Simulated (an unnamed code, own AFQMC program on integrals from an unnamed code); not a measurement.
# BSiH+ (doublet): quantum Monte Carlo beside coupled cluster, cc-pVDZ, part 2 of 3

Earlier steps stand in the parts before.

## (17) B3LYP (unrestricted)

Input file in.yaml:

```yaml
crystal:
  periodic: [false, false, false]
  atoms:
    - {symbol: Si, position_ang: [0.000000, 0.000000, 1.658754]}
    - {symbol: B, position_ang: [0.000000, 0.000000, -0.236394]}
    - {symbol: H, position_ang: [0.000000, 0.000000, -1.422360]}
basis:
  gaussian: {orbitals: def2-TZVP}
total_charge: 1
magnetization: {spin_polarized: true, initial_magnetization: 1}
hamiltonian: {xc: {name: B3LYP}}
```

Launch:

```sh
> dft run in.yaml --threads 1 --pin off --events-out ev --progress --plain --max-ram 8192MiB --backend cpu
```

The log of the run, cut to the lines that bear on the results:

```text
Functional definition: B3LYP
  name "B3LYP"
  cite "Stephens, Devlin, Chabalowski & Frisch, J. Phys. Chem. 98, 11623 (1994) doi:10.1021/j100096a001"
  cite "Becke, Phys. Rev. A 38, 3098 (1988) doi:10.1103/PhysRevA.38.3098"
  cite "Lee, Yang & Parr, Phys. Rev. B 37, 785 (1988) doi:10.1103/PhysRevB.37.785"
  cite "Vosko, Wilk & Nusair, Can. J. Phys. 58, 1200 (1980) doi:10.1139/p80-159"
[...]
474 factors; their error is unknown
[...]
mean field -8558.52566748 eV, -314.5200171029 hartree, gradient 2.7e-6 eV, S^2 0.753336; 1 other end points of the search recorded, 0 dependent functions left out
reference -8558.52586498 eV, -314.5200243607 hartree; 10, 9 occupied and 64, 65 virtual orbitals, 474 factors
Total energy: -8558.52586498 eV, -314.5200243607 hartree
```

Wall time 2.4 s (1 thread of AMD EPYC 7R13 (Zen 3), shared host); peak memory 1.5 GiB.

From the report: ⟨S²⟩ of the determinant 0.753 (pure doublet: 0.75).

## (18) wB97M-V (unrestricted)

in.yaml, as its differences from that of step 17:

```diff
@@ -10,2 +10,3 @@
 magnetization: {spin_polarized: true, initial_magnetization: 1}
-hamiltonian: {xc: {name: B3LYP}}
+hamiltonian: {xc: {name: wB97M-V}}
+output: {orbitals: {seedname: orbitals}}
```

The command is unchanged.

The log of the run, cut to the lines that bear on the results:

```text
Functional definition: wB97M-V
  name "wB97M-V"
  cite "Mardirossian & Head-Gordon, J. Chem. Phys. 144, 214110 (2016) doi:10.1063/1.4952647"
  cite "Becke, J. Chem. Phys. 107, 8554 (1997) doi:10.1063/1.475007"
  cite "Vydrov & Van Voorhis, J. Chem. Phys. 133, 244103 (2010) doi:10.1063/1.3521275"
  # Of w^i u^j: cxij and so on, Table III.
[...]
  gx(w, u) = 1 - cx + cx01*u + cx10*w
[...]
      + integral(e_c_pw_mod_opposite_spin*gos(b97_w_opposite, b97_u_opposite)) + vv10(b, c)
465 factors; their error is unknown
119 factors; integrals over basis functions are off by at most 1.3e-4 eV
[...]
mean field -8557.05716904 eV, -314.4660507806 hartree, gradient 4.0e-5 eV, S^2 0.751628; 1 other end points of the search recorded, 0 dependent functions left out
reference -8557.05720832 eV, -314.4660522239 hartree; 10, 9 occupied and 64, 65 virtual orbitals, 465 factors
Total energy: -8557.05720832 eV, -314.4660522239 hartree
```

Run time: 8 s. Hardware: 1 thread of AMD EPYC 7R13 (Zen 3), shared host; peak memory 1.5 GiB.

From the report: ⟨S²⟩ of the determinant 0.752 (pure doublet: 0.75).

## (19) B2PLYP (unrestricted)

in.yaml, as its differences from that of step 18:

```diff
@@ -10,3 +10,3 @@
 magnetization: {spin_polarized: true, initial_magnetization: 1}
-hamiltonian: {xc: {name: wB97M-V}}
-output: {orbitals: {seedname: orbitals}}
+hamiltonian: {xc: {name: B2PLYP}}
+correlation: {electrons: outside_noble_gas}
```

The command is unchanged.

The log of the run, cut to the lines that bear on the results:

```text
Functional definition: B2PLYP
  name "B2PLYP"
  cite "Grimme, J. Chem. Phys. 124, 034108 (2006) doi:10.1063/1.2148954"
  cite "Becke, Phys. Rev. A 38, 3098 (1988) doi:10.1103/PhysRevA.38.3098"
  cite "Lee, Yang & Parr, Phys. Rev. B 37, 785 (1988) doi:10.1103/PhysRevB.37.785"
[...]
462 factors; integrals over basis functions are off by at most 1.2e-3 eV
[...]
mean field -8552.65868035 eV, -314.3044093027 hartree, gradient 2.6e-6 eV, S^2 0.843960; 4 other end points of the search recorded, 0 dependent functions left out
6 core orbitals not correlated: weight in the atoms' cores, before any rotation towards them, 1.000 or more for the frozen orbitals, at most 0.000 for the correlated occupied ones
reference -8552.65880501 eV, -314.3044138836 hartree; 4, 3 occupied and 64, 65 virtual orbitals, 462 factors
second order -4.36226416 eV of doubles, -0.00000000 eV of singles
Total energy: -8553.83661633 eV, -314.3476976514 hartree
```

Run time: 6 s. Hardware: 1 thread of AMD EPYC 7R13 (Zen 3), shared host; peak memory 1.5 GiB.

From the report: ⟨S²⟩ of the determinant 0.844 (pure doublet: 0.75).

## (20) Phaseless AFQMC, CISD trial on UHF

It reads the integrals that the CCSD(T) run on this determinant wrote.

Launch:

```sh
> afqmc ham --method phaseless --trial cisd --walkers 4000 --populations 20 --least-time 60 --time-step 0.005 --steps-per-block 50 --equilibration-blocks 28 --max-blocks 4000 --target-error 0.00016 --factor-cut 1e-05 --start spin_pure --seed 2331 --release-times 0.24,0.51,0.99,1.62,2.4 --release-step 0.03 --release-every 3 --taylor-order 6
```

The log of the run:

```text
orbitals 31  electrons 4 3  factors 225 of 362
reference energy -313.79810352 Eh
CCSD correlation -0.13813313 Eh in 20 cycles, weight of the determinant in the CISD state 0.7770
energy of the start -313.921295 Eh
 block  time / (1/Eh)  mean weight  energy / Eh
     1     0.250  1.0001  -313.926050
     2     0.500  1.0003  -313.929963
     3     0.750  1.0001  -313.932611
     4     1.000  1.0001  -313.934792
     5     1.250  1.0000  -313.936259
     6     1.500  1.0001  -313.937422
     7     1.750  0.9997  -313.938436
     8     2.000  0.9998  -313.939076
     9     2.250  0.9998  -313.939580
    10     2.500  0.9999  -313.940072
    11     2.750  1.0000  -313.940313
    12     3.000  0.9998  -313.940689
    13     3.250  0.9998  -313.940919
    14     3.500  1.0001  -313.940960
    15     3.750  0.9998  -313.940934
    16     4.000  1.0002  -313.940773
    17     4.250  1.0000  -313.941014
    18     4.500  1.0000  -313.941162
    19     4.750  1.0001  -313.941318
    20     5.000  0.9998  -313.941358
    21     5.250  1.0000  -313.941399
    22     5.500  0.9998  -313.941712
    23     5.750  1.0001  -313.941920
    24     6.000  0.9998  -313.942128
    25     6.250  1.0000  -313.941502
    26     6.500  1.0002  -313.941154
    27     6.750  1.0001  -313.941116
    28     7.000  1.0001  -313.941075
    29     7.250  0.9999  -313.941277
    30     7.500  1.0001  -313.941654
    31     7.750  0.9999  -313.941763
    32     8.000  0.9999  -313.941407
    33     8.250  1.0001  -313.941226
    34     8.500  1.0001  -313.941627
    35     8.750  0.9999  -313.942060
    36     9.000  1.0001  -313.941638
    37     9.250  1.0000  -313.941362
    38     9.500  1.0001  -313.941768
    39     9.750  1.0000  -313.941803
    40    10.000  1.0001  -313.941646
    41    10.250  0.9998  -313.941533
    42    10.500  1.0001  -313.941032
    43    10.750  1.0001  -313.940819
    44    11.000  0.9999  -313.940959
    45    11.250  0.9999  -313.941057
    46    11.500  1.0000  -313.940874
    47    11.750  0.9999  -313.941050
    48    12.000  1.0001  -313.941463
    49    12.250  1.0000  -313.941505
    50    12.500  0.9999  -313.941660
    51    12.750  0.9998  -313.941501
    52    13.000  0.9999  -313.941014
    53    13.250  1.0000  -313.940949
    54    13.500  0.9998  -313.940774
    55    13.750  1.0001  -313.941257
    56    14.000  1.0000  -313.940863
    57    14.250  1.0001  -313.940993
    58    14.500  0.9997  -313.940751
    59    14.750  1.0000  -313.941042
    60    15.000  1.0001  -313.941002
    61    15.250  0.9999  -313.941308
    62    15.500  1.0000  -313.941163
    63    15.750  0.9999  -313.941636
    64    16.000  1.0001  -313.941216
    65    16.250  0.9999  -313.941286
    66    16.500  1.0000  -313.940748
    67    16.750  1.0000  -313.941425
    68    17.000  1.0001  -313.941101
    69    17.250  1.0000  -313.941148
    70    17.500  0.9999  -313.940717
    71    17.750  1.0000  -313.941400
    72    18.000  0.9999  -313.941686
    73    18.250  1.0000  -313.940859
    74    18.500  1.0003  -313.940841
    75    18.750  0.9999  -313.941082
    76    19.000  0.9998  -313.941212
    77    19.250  1.0000  -313.940914
    78    19.500  0.9999  -313.941307
error from the spread of 20 populations
released: time / (1/Eh)  energy / Eh  error  mean overlap
  0.24  -313.941442  0.000130  0.9983
  0.51  -313.941594  0.000107  0.9990
  0.99  -313.377710  0.564233  0.9975
  1.62  -313.941843  0.000128  0.9943
  2.40  -313.942110  0.000137  0.9872
energy -313.941248 +/- 0.000109 Eh
```

Energy -8542.7765 ± 0.0030 eV. Caveats: constraint bias not in the error.

## (21) Phaseless AFQMC, single-determinant trial on UHF

It reads the integrals that the CCSD(T) run on this determinant wrote.

Launch:

```sh
> afqmc ham --method phaseless --trial hf --walkers 4000 --populations 20 --least-time 40 --time-step 0.005 --steps-per-block 20 --equilibration-blocks 112 --max-blocks 4000 --target-error 0.0008 --factor-cut 1e-05 --start spin_pure --seed 2614 --taylor-order 6
```

The log of the run:

```text
orbitals 31  electrons 4 3  factors 225 of 362
reference energy -313.79810352 Eh
CCSD correlation -0.13813313 Eh in 20 cycles, weight of the determinant in the CISD state 0.7770
energy of the start -313.802420 Eh
 block  time / (1/Eh)  mean weight  energy / Eh
     1     0.100  1.0003  -313.822445
     2     0.200  1.0006  -313.838514
     3     0.300  1.0008  -313.851883
     4     0.400  1.0007  -313.863392
     5     0.500  1.0007  -313.873006
     6     0.600  1.0005  -313.881654
     7     0.700  1.0006  -313.888303
     8     0.800  1.0004  -313.893988
     9     0.900  1.0004  -313.899757
    10     1.000  1.0000  -313.903997
    13     1.300  1.0004  -313.915028
    17     1.700  1.0002  -313.923534
    21     2.100  1.0001  -313.929162
    25     2.500  1.0000  -313.933148
    29     2.900  0.9999  -313.934739
    33     3.300  1.0001  -313.936962
    37     3.700  0.9999  -313.940447
    41     4.100  0.9999  -313.941358
    45     4.500  1.0001  -313.941885
    49     4.900  1.0001  -313.944519
    53     5.300  1.0000  -313.941439
    57     5.700  0.9999  -313.940311
    61     6.100  0.9999  -313.940598
    65     6.500  1.0000  -313.941663
    69     6.900  0.9998  -313.940115
    73     7.300  0.9999  -313.941447
    77     7.700  0.9999  -313.941409
    81     8.100  0.9998  -313.938097
    85     8.500  1.0001  -313.941469
    89     8.900  1.0002  -313.942259
    93     9.300  0.9999  -313.938846
    97     9.700  0.9999  -313.942648
   101    10.100  0.9999  -313.941377
   105    10.500  0.9998  -313.943127
   109    10.900  1.0000  -313.942829
   113    11.300  1.0001  -313.942688
   117    11.700  0.9999  -313.941104
   121    12.100  1.0002  -313.940615
   125    12.500  1.0002  -313.940215
   129    12.900  1.0001  -313.939077
   133    13.300  0.9999  -313.938999
   137    13.700  1.0000  -313.936341
   141    14.100  0.9998  -313.936508
   145    14.500  1.0002  -313.935988
   149    14.900  0.9999  -313.937930
   153    15.300  1.0000  -313.934869
   157    15.700  0.9994  -313.934763
   161    16.100  1.0002  -313.938201
   165    16.500  1.0001  -313.939255
   169    16.900  1.0002  -313.939287
   173    17.300  0.9999  -313.937201
   177    17.700  1.0001  -313.938826
   181    18.100  1.0002  -313.938746
   185    18.500  1.0002  -313.939084
   189    18.900  1.0001  -313.939731
error from the spread of 20 populations
energy -313.938580 +/- 0.000742 Eh
```

Energy -8542.7040 ± 0.0202 eV. Caveats: constraint bias not in the error.

## (22) Phaseless AFQMC, single-determinant trial on UHF (settings varied)

It reads the integrals that the CCSD(T) run on this determinant wrote.

Launch:

```sh
> afqmc ham --method phaseless --trial hf --walkers 2 --populations 1 --least-time 40 --time-step 0.04 --steps-per-block 10 --equilibration-blocks 15 --max-blocks 50 --target-error 0.00064 --factor-cut 1e-05 --start spin_pure --seed 9949 --release-times 0.2,0.4 --release-step 0.02 --release-every 2 --taylor-order 6
```

The log of the run:

```text
orbitals 31  electrons 4 3  factors 225 of 362
reference energy -313.79810352 Eh
CCSD correlation -0.13813313 Eh in 20 cycles, weight of the determinant in the CISD state 0.7770
energy of the start -313.802420 Eh
 block  time / (1/Eh)  mean weight  energy / Eh
     1     0.400  0.9652  -313.842728
     2     0.800  1.0353  -313.922653
     3     1.200  1.0025  -313.896318
     4     1.600  1.0782  -313.918795
     5     2.000  0.9870  -313.956989
     6     2.400  1.0340  -313.974985
     7     2.800  0.9798  -313.877245
     8     3.200  1.0322  -313.952356
     9     3.600  1.0280  -313.926418
    10     4.000  0.9579  -313.948805
    11     4.400  0.9919  -313.948809
    12     4.800  1.0438  -313.916129
    13     5.200  1.0105  -313.947466
    14     5.600  0.9865  -313.852307
    15     6.000  0.9299  -313.889764
    16     6.400  1.0204  -313.870698
    17     6.800  0.9551  -313.899089
    18     7.200  1.0738  -313.979062
    19     7.600  1.0027  -313.954532
    20     8.000  0.9217  -313.912258
    21     8.400  0.9944  -313.972775
    22     8.800  1.0620  -313.916096
    23     9.200  0.9887  -313.861000
    24     9.600  0.9918  -313.935953
    25    10.000  1.0259  -313.902825
    26    10.400  0.9978  -313.909940
    27    10.800  1.0043  -313.951481
    28    11.200  1.0214  -313.852865
    29    11.600  1.0690  -313.858517
    30    12.000  1.0218  -313.933060
    31    12.400  1.0043  -313.905697
    32    12.800  0.9402  -313.925379
    33    13.200  1.0284  -313.871342
    34    13.600  0.9791  -313.873916
    35    14.000  1.0410  -313.830642
    36    14.400  1.0156  -313.917043
    37    14.800  0.9860  -313.912276
    38    15.200  1.0353  -313.903159
    39    15.600  0.9305  -313.914070
    40    16.000  0.9578  -313.883602
    41    16.400  0.9422  -313.869804
    42    16.800  0.9918  -313.864284
    43    17.200  1.0340  -313.899199
    44    17.600  1.0277  -313.962813
    45    18.000  0.9956  -313.865956
    46    18.400  0.9916  -313.944891
    47    18.800  1.0170  -313.908577
    48    19.200  0.9870  -313.944767
    49    19.600  1.0143  -313.900410
    50    20.000  0.9925  -313.866280
    51    20.400  1.1183  -313.852665
    52    20.800  0.9613  -313.878220
    53    21.200  0.9550  -313.895330
    54    21.600  1.0929  -313.868397
    55    22.000  0.9359  -313.940466
    56    22.400  1.0154  -313.940046
    57    22.800  1.0325  -313.976610
    58    23.200  0.9533  -313.960415
    59    23.600  0.9178  -313.884527
    60    24.000  1.0127  -313.868451
    61    24.400  1.0167  -313.885678
    62    24.800  0.9859  -313.919343
    63    25.200  1.0073  -313.979558
    64    25.600  1.0363  -313.991807
    65    26.000  0.9914  -313.993013
blocks merged  error / Eh  count
     1  0.005878  50
     2  0.007137  25
     4  0.008495  12
released: time / (1/Eh)  energy / Eh  error  mean overlap
  0.20  -313.918880  0.007605  0.9750
  0.40  -313.921096  0.008559  1.0230
energy -313.910050 +/- 0.007137 Eh
```

Energy -8541.9276 ± 0.1942 eV. The run doesn't count as converged. Caveats: constraint bias not in the error; error not settled; error above the target.

## (23) CCSD(T) on ROHF

Input file in.yaml:

```yaml
crystal:
  periodic: [false, false, false]
  atoms:
    - {symbol: Si, position_ang: [0.000000, 0.000000, 1.658754]}
    - {symbol: B, position_ang: [0.000000, 0.000000, -0.236394]}
    - {symbol: H, position_ang: [0.000000, 0.000000, -1.422360]}
basis:
  gaussian: {orbitals: cc-pVDZ}
total_charge: 1
magnetization: {spin_polarized: false, initial_magnetization: 1}
correlation: {method: ccsd_t, electrons: outside_noble_gas, hamiltonian_folder: ham}
```

Launch:

```sh
> dft run in.yaml --threads 1 --pin off --events-out ev --progress --plain --max-ram 24576MiB --backend cuda --devices 0, --max-vram 18GiB
```

The log of the run, cut to the lines that bear on the results:

```text
Functional definition: HF
  name "HF"
  cite "Fock, Z. Phys. 61, 126 (1930) doi:10.1007/BF01340294"
  parent pbe
[...]
362 factors; integrals over basis functions are off by at most 1.1e-3 eV
[...]
mean field -8538.73218834 eV, -313.7926201608 hartree, gradient 2.6e-6 eV, S^2 0.750000; 3 other end points of the search recorded, 0 dependent functions left out
[...]
reference -8538.73218834 eV, -313.7926201608 hartree; 4, 3 occupied and 27, 28 virtual orbitals, 362 factors
second order -2.93088251 eV of doubles, -0.03706427 eV of singles
cycle   1  -3.92037047 eV  change    9.1e-5 eV  update   6.9e-4
[...]
cycle   7  -3.92044225 eV  change   -4.2e-6 eV  update   1.3e-6
perturbative correction -0.10536729 eV, -0.0038721764 hartree
Total energy: -8542.75799787 eV, -313.9405659325 hartree
```

It took 6 s on 1 × NVIDIA H100 80GB HBM3 with 1 thread of AMD EPYC 7R13 (Zen 3), shared host; peak host memory 1.5 GiB.

From the report: correlation -4.0258 eV; T1 0.017; largest double amplitude 0.08.

This run also writes the integrals to the folder ham.

## (24) Full CI

Input file in.yaml:

```yaml
hamiltonian:
  integrals:
    folder: ../ham
correlation: {method: fci}
```

The command is unchanged.

The log of the run:

```text
Functional definition: HF
  name "HF"
  cite "Fock, Z. Phys. 61, 126 (1930) doi:10.1007/BF01340294"
  parent pbe
  exchange = exact_x
  correlation = 0
reference -8538.73218834 eV, -313.7926201608 hartree; 4, 3 occupied and 27, 28 virtual orbitals, 362 factors
state -8542.79576788 eV, -313.9419539548 hartree
Total energy: -8542.79576788 eV, -313.9419539548 hartree
```

Wall time 16 s (1 × NVIDIA H100 80GB HBM3 with 1 thread of AMD EPYC 7R13 (Zen 3), shared host); peak host memory 1.5 GiB.

From the report: 35,359,296 determinants.

## (25) Full CI (quartet)

Input file in.yaml:

```yaml
crystal:
  periodic: [false, false, false]
  atoms:
    - {symbol: Si, position_ang: [0.000000, 0.000000, 1.658754]}
    - {symbol: B, position_ang: [0.000000, 0.000000, -0.236394]}
    - {symbol: H, position_ang: [0.000000, 0.000000, -1.422360]}
basis:
  gaussian: {orbitals: cc-pVDZ}
total_charge: 1
magnetization: {spin_polarized: false, initial_magnetization: 3}
correlation: {method: fci, electrons: outside_noble_gas}
```

The command is unchanged.

The log of the run, cut to the lines that bear on the results:

```text
Functional definition: HF
  name "HF"
  cite "Fock, Z. Phys. 61, 126 (1930) doi:10.1007/BF01340294"
  parent pbe
[...]
659 factors; integrals over basis functions are off by at most 1.7e-7 eV
[...]
mean field -8538.43478319 eV, -313.7816907232 hartree, gradient 8.6e-7 eV, S^2 3.750000; 4 other end points of the search recorded, 0 dependent functions left out
[...]
6 core orbitals not correlated: weight in the atoms' cores, before any rotation towards them, 1.000 or more for the frozen orbitals, at most 0.000 for the correlated occupied ones
reference -8538.43478319 eV, -313.7816907232 hartree; 5, 2 occupied and 26, 29 virtual orbitals, 659 factors
state -8542.23372819 eV, -313.9212993771 hartree
Total energy: -8542.23372819 eV, -313.9212993771 hartree
```

Wall time 38 s (1 × NVIDIA H100 80GB HBM3 with 1 thread of AMD EPYC 7R13 (Zen 3), shared host); peak host memory 1.5 GiB.

From the report: 19,779,697 determinants, symmetry A2.

## (26) CCSDT(Q) on ROHF

in.yaml, as its differences from that of step 25:

```diff
@@ -9,3 +9,3 @@
 total_charge: 1
-magnetization: {spin_polarized: false, initial_magnetization: 3}
-correlation: {method: fci, electrons: outside_noble_gas}
+magnetization: {spin_polarized: false, initial_magnetization: 1}
+correlation: {method: ccsdt_q, electrons: outside_noble_gas}
```

Launched as before.

The log of the run, cut to the lines that bear on the results:

```text
Functional definition: HF
  name "HF"
  cite "Fock, Z. Phys. 61, 126 (1930) doi:10.1007/BF01340294"
  parent pbe
[...]
657 factors; integrals over basis functions are off by at most 1.7e-7 eV
[...]
mean field -8538.73219706 eV, -313.7926204814 hartree, gradient 1.7e-6 eV, S^2 0.750000; 3 other end points of the search recorded, 0 dependent functions left out
[...]
reference -8538.73219706 eV, -313.7926204814 hartree; 4, 3 occupied and 27, 28 virtual orbitals, 657 factors
second order -2.93090281 eV of doubles, -0.03706428 eV of singles
cycle   1  -3.62030720 eV  change   -6.5e-1 eV  update   7.6e-2
[...]
cycle  17  -4.05729946 eV  change    1.4e-7 eV  update   3.6e-7
perturbative correction -0.00492549 eV, -0.0001810085 hartree
Total energy: -8542.79442201 eV, -313.9419044948 hartree
```

Wall time 8.5 s (1 × NVIDIA H100 80GB HBM3 with 1 thread of AMD EPYC 7R13 (Zen 3), shared host); peak host memory 1.5 GiB.

From the report: correlation -4.0622 eV; T1 0.017; largest double amplitude 0.10.

## (27) CCSDTQ on ROHF

in.yaml, as its differences from that of step 26:

```diff
@@ -10,2 +10,2 @@
 magnetization: {spin_polarized: false, initial_magnetization: 1}
-correlation: {method: ccsdt_q, electrons: outside_noble_gas}
+correlation: {method: ccsdtq, electrons: outside_noble_gas}
```

Same command.

The log of the run, cut to the lines that bear on the results:

```text
Functional definition: HF
  name "HF"
  cite "Fock, Z. Phys. 61, 126 (1930) doi:10.1007/BF01340294"
  parent pbe
[...]
657 factors; integrals over basis functions are off by at most 1.7e-7 eV
[...]
mean field -8538.73219706 eV, -313.7926204814 hartree, gradient 1.7e-6 eV, S^2 0.750000; 3 other end points of the search recorded, 0 dependent functions left out
[...]
6 core orbitals not correlated: weight in the atoms' cores, before any rotation towards them, 1.000 or more for the frozen orbitals, at most 0.000 for the correlated occupied ones
reference -8538.73219706 eV, -313.7926204814 hartree; 4, 3 occupied and 27, 28 virtual orbitals, 657 factors
second order -2.93090281 eV of doubles, -0.03706428 eV of singles
cycle   1  -3.62030720 eV  change   -6.5e-1 eV  update   7.6e-2
[...]
cycle  19  -4.06331521 eV  change   -3.9e-7 eV  update   7.6e-7
Total energy: -8542.79551227 eV, -313.9419445611 hartree
```

Wall time 18 s (1 × NVIDIA H100 80GB HBM3 with 1 thread of AMD EPYC 7R13 (Zen 3), shared host); peak host memory 1.5 GiB.

From the report: correlation -4.0633 eV; T1 0.017; largest double amplitude 0.10.

[end of part 2 of 3]
